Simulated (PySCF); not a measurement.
PySCF input (PW6B95/def2-TZVPD):

```python
from pyscf import gto, scf, dft

mol = gto.M(
    atom='''
    O    -0.00243054    0.00011527    0.11558805
    H     0.00282272    0.82504889   -0.46332048
    H     0.01662162   -0.82597103   -0.46138388
    ''',
    basis='def2-tzvpd',
    charge=1,
    spin=1,
    verbose=4,
)

mf = dft.UKS(mol, xc='pw6b95').density_fit(auxbasis='def2-universal-jkfit')
mf.grids.level = 3
mf.conv_tol = 1e-9
mf.max_cycle = 100
mf.max_memory = 1500
mf.kernel()
if not mf.converged:
    mf = mf.newton()
    mf.kernel(mf.make_rdm1())
for _ in range(2):
    mo, _, stable, _ = mf.stability(return_status=True)
    if stable:
        break
    mf.kernel(mf.make_rdm1(mo, mf.mo_occ))
mf.analyze()
```

Output:

```
PySCF version 2.14.0

[INPUT] verbose = 4
[INPUT] num. atoms = 3
[INPUT] num. electrons = 9
[INPUT] charge = 1
[INPUT] spin (= nelec alpha-beta = 2S) = 1
[INPUT] symmetry False subgroup None
[INPUT] Mole.unit = angstrom
[INPUT] Symbol           X                Y                Z      unit          X                Y                Z       unit  Magmom
[INPUT]  1 O     -0.002430540000   0.000115270000   0.115588050000 AA   -0.004593054935   0.000217828730   0.218429757773 Bohr   0.0
[INPUT]  2 H      0.002822720000   0.825048890000  -0.463320480000 AA    0.005334167726   1.559116441476  -0.875548815102 Bohr   0.0
[INPUT]  3 H      0.016621620000  -0.825971030000  -0.461383880000 AA    0.031410309547  -1.560859033525  -0.871889171489 Bohr   0.0

nuclear repulsion = 8.7217374704938
number of shells = 24
number of NR pGTOs = 77
number of NR cGTOs = 58
basis = def2-tzvpd
ecp = {}

******** <class 'pyscf.df.df_jk.DFUKS'> ********
method = DFUKS
initial guess = minao
damping factor = 0
level_shift factor = 0
DIIS = <class 'pyscf.scf.diis.CDIIS'>
diis_start_cycle = 1
diis_space = 8
diis_damp = 0
SCF conv_tol = 1e-09
SCF conv_tol_grad = None
SCF max_cycles = 100
direct_scf = False
number electrons alpha = 5  beta = 4
XC library pyscf.dft.libxc version 7.1.2
    S. Lehtola, C. Steigemann, M. J. T. Oliveira, and M. A. L. Marques,  SoftwareX 7, 1–5 (2018)
XC functionals = pw6b95
    Y. Zhao and D. G. Truhlar,  J. Phys. Chem. A 109, 5656 (2005)
radial grids:
    Treutler-Ahlrichs [JCP 102, 346 (1995); DOI:10.1063/1.469408] (M4) radial grids

becke partition: Becke, JCP 88, 2547 (1988); DOI:10.1063/1.454033
pruning grids: <function nwchem_prune>
grids dens level: 3
symmetrized grids: False
atomic radii adjust function: <function treutler_atomic_radii_adjust>
small_rho_cutoff = 0
Set gradient conv threshold to 3.16228e-05
tot grids = 33704
******** <class 'pyscf.df.df.DF'> ********
auxbasis = def2-universal-jkfit
init E= -76.3979313280525
  alpha nocc = 5  HOMO = -0.428791308620767  LUMO = -0.0322713342277723
  beta  nocc = 4  HOMO = -0.499349436841499  LUMO = -0.428791308620774

WARN: HOMO -0.428791308620767 >= LUMO -0.428791308620774

cycle= 1 E= -76.0598562625214  delta_E= 0.338  |g|= 0.194  |ddm|= 0.691
  alpha nocc = 5  HOMO = -0.907478904689668  LUMO = -0.304613728112862
[...]
  beta  nocc = 4  HOMO = -0.842203531351089  LUMO = -0.588625427388166
  HOMO = -0.842203531351  LUMO = -0.588625427388  gap/eV = 6.90021
Extra cycle  E= -76.07992075745  delta_E= -6.57e-12  |g|= 2.66e-06  |ddm|= 3.39e-06
converged SCF energy = -76.07992075745  <S^2> = 0.75273204  2S+1 = 2.0027302
uhf_internal: lowest eigs of H = [0.14086679 0.43699556 0.83959379]
<class 'pyscf.df.df_jk.DFUKS'> wavefunction is stable in the internal stability analysis
**** SCF Summaries ****
Total Energy =                         -76.079920757450012
Nuclear Repulsion Energy =               8.721737470493803
One-electron Energy =                 -117.500325606366971
Two-electron Energy =                   32.698667378423146
Two-electron Coulomb Energy =           41.742333502075283
DFT Exchange-Correlation Energy =       -9.043666123652139
HOMO-LUMO gap [eV] =                     6.900211673154784
**** MO energy ****
                             alpha | beta                alpha | beta
MO #1   energy= -19.8494948513491  | -19.8229385859256  occ= 1 | 1
MO #2   energy= -1.5387623858511   | -1.46248663248446  occ= 1 | 1
MO #3   energy= -1.00935573995617  | -0.985697152055295 occ= 1 | 1
MO #4   energy= -0.891112898172271 | -0.842203531351089 occ= 1 | 1
MO #5   energy= -0.874243065460972 | -0.588625427388166 occ= 1 | 0
MO #6   energy= -0.28929458471606  | -0.279127621954856 occ= 0 | 0
MO #7   energy= -0.211057831716538 | -0.20438264936169  occ= 0 | 0
MO #8   energy= -0.127423008557861 | -0.114517235891507 occ= 0 | 0
MO #9   energy= -0.11683280986419  | -0.10753668124001  occ= 0 | 0
MO #10  energy= -0.0818715171296723 | -0.078377552177724 occ= 0 | 0
MO #11  energy= -0.0788190764913581 | -0.0757382278979239 occ= 0 | 0
MO #12  energy= -0.0304092046332037 | -0.025514850913686 occ= 0 | 0
MO #13  energy= -0.0128460720054332 | -0.00905929638768247 occ= 0 | 0
MO #14  energy= 0.00632454731756749 | 0.0115254272844014 occ= 0 | 0
MO #15  energy= 0.0414765161421419 | 0.0459564385806232 occ= 0 | 0
MO #16  energy= 0.046312605347662  | 0.0486291654902522 occ= 0 | 0
MO #17  energy= 0.116619042006185  | 0.116645454020578  occ= 0 | 0
MO #18  energy= 0.162251891230187  | 0.168793477900748  occ= 0 | 0
MO #19  energy= 0.17626992339691   | 0.1762189804436    occ= 0 | 0
MO #20  energy= 0.181980974285335  | 0.194862137040631  occ= 0 | 0
MO #21  energy= 0.231176982212864  | 0.232602561895381  occ= 0 | 0
MO #22  energy= 0.245889247546855  | 0.253139276376048  occ= 0 | 0
MO #23  energy= 0.33800480702087   | 0.340849302600795  occ= 0 | 0
MO #24  energy= 0.363593317043299  | 0.398104623009938  occ= 0 | 0
MO #25  energy= 0.399483525064332  | 0.403764391145288  occ= 0 | 0
MO #26  energy= 0.40024816493829   | 0.406963767940248  occ= 0 | 0
MO #27  energy= 0.591268612203848  | 0.597491729262515  occ= 0 | 0
MO #28  energy= 0.647319925164865  | 0.66507346470911   occ= 0 | 0
MO #29  energy= 1.09723877566523   | 1.1221136938185    occ= 0 | 0
MO #30  energy= 1.17777528611326   | 1.20924816911075   occ= 0 | 0
MO #31  energy= 1.21986947823077   | 1.22578568199972   occ= 0 | 0
MO #32  energy= 1.30842643071322   | 1.31316010708938   occ= 0 | 0
MO #33  energy= 1.31032959530553   | 1.36321396963909   occ= 0 | 0
MO #34  energy= 1.42615359058615   | 1.42646020545335   occ= 0 | 0
MO #35  energy= 1.62498878576337   | 1.65327977767336   occ= 0 | 0
MO #36  energy= 1.7250133646163    | 1.75654457683748   occ= 0 | 0
MO #37  energy= 1.89336384329997   | 1.89875119074568   occ= 0 | 0
MO #38  energy= 2.13937488960512   | 2.14687560737685   occ= 0 | 0
MO #39  energy= 2.18553979474322   | 2.19096883407899   occ= 0 | 0
MO #40  energy= 2.29443269550762   | 2.3050470719938    occ= 0 | 0
MO #41  energy= 2.29736280639372   | 2.3136323350363    occ= 0 | 0
MO #42  energy= 2.3070392964863    | 2.39808212541156   occ= 0 | 0
MO #43  energy= 2.62420965860018   | 2.65181471069636   occ= 0 | 0
MO #44  energy= 3.24675108106815   | 3.27336180098956   occ= 0 | 0
MO #45  energy= 3.46781765166428   | 3.50432685403566   occ= 0 | 0
MO #46  energy= 4.60789426552516   | 4.66112375333419   occ= 0 | 0
MO #47  energy= 4.68568736132531   | 4.74655631743659   occ= 0 | 0
MO #48  energy= 4.85298789446741   | 4.92618360771059   occ= 0 | 0
MO #49  energy= 4.90283954441121   | 4.95358662005014   occ= 0 | 0
MO #50  energy= 5.02087758898903   | 5.03859499843164   occ= 0 | 0
MO #51  energy= 5.35486327750029   | 5.39442794242827   occ= 0 | 0
MO #52  energy= 5.64403009807727   | 5.71865745784248   occ= 0 | 0
MO #53  energy= 5.88320116531773   | 5.97934523358216   occ= 0 | 0
MO #54  energy= 5.95127682200933   | 6.01617696702329   occ= 0 | 0
MO #55  energy= 5.96678694296589   | 6.04682206537432   occ= 0 | 0
MO #56  energy= 6.40128155332665   | 6.43727302787505   occ= 0 | 0
MO #57  energy= 6.49626845295516   | 6.52307092958461   occ= 0 | 0
MO #58  energy= 43.1713378088728   | 43.1995509200057   occ= 0 | 0

To work with the spin densities directly, `use mulliken_meta_spin()` only printing them here.

 ** Mulliken spin pop alpha/beta on meta-lowdin orthogonal AOs **
 ** Mulliken Spin Density (per AO)  **
spin_pop of  0 O 1s       -0.00001
spin_pop of  0 O 2s        0.01872
spin_pop of  0 O 3s       -0.00003
spin_pop of  0 O 4s       -0.00013
spin_pop of  0 O 5s       -0.00004
spin_pop of  0 O 6s        0.00000
spin_pop of  0 O 2px       0.99207
spin_pop of  0 O 2py       0.02298
spin_pop of  0 O 2pz       0.00786
spin_pop of  0 O 3px       0.00305
spin_pop of  0 O 3py       0.00033
spin_pop of  0 O 3pz       0.00068
spin_pop of  0 O 4px       0.00002
spin_pop of  0 O 4py      -0.00006
spin_pop of  0 O 4pz      -0.00006
spin_pop of  0 O 5px       0.00001
spin_pop of  0 O 5py       0.00001
spin_pop of  0 O 5pz      -0.00003
spin_pop of  0 O 3dxy     -0.00000
spin_pop of  0 O 3dyz      0.00036
spin_pop of  0 O 3dz^2     0.00044
spin_pop of  0 O 3dxz      0.00169
spin_pop of  0 O 3dx2-y2   -0.00077
spin_pop of  0 O 4dxy      0.00000
spin_pop of  0 O 4dyz      0.00007
spin_pop of  0 O 4dz^2    -0.00001
spin_pop of  0 O 4dxz      0.00032
spin_pop of  0 O 4dx2-y2    0.00006
spin_pop of  0 O 5dxy     -0.00000
spin_pop of  0 O 5dyz     -0.00004
spin_pop of  0 O 5dz^2    -0.00000
spin_pop of  0 O 5dxz      0.00006
spin_pop of  0 O 5dx2-y2   -0.00003
spin_pop of  0 O 4f-3     -0.00012
spin_pop of  0 O 4f-2     -0.00000
spin_pop of  0 O 4f-1     -0.00001
spin_pop of  0 O 4f+0      0.00006
spin_pop of  0 O 4f+1      0.00001
spin_pop of  0 O 4f+2     -0.00013
spin_pop of  0 O 4f+3      0.00001
spin_pop of  1 H 1s       -0.02441
[...]
```
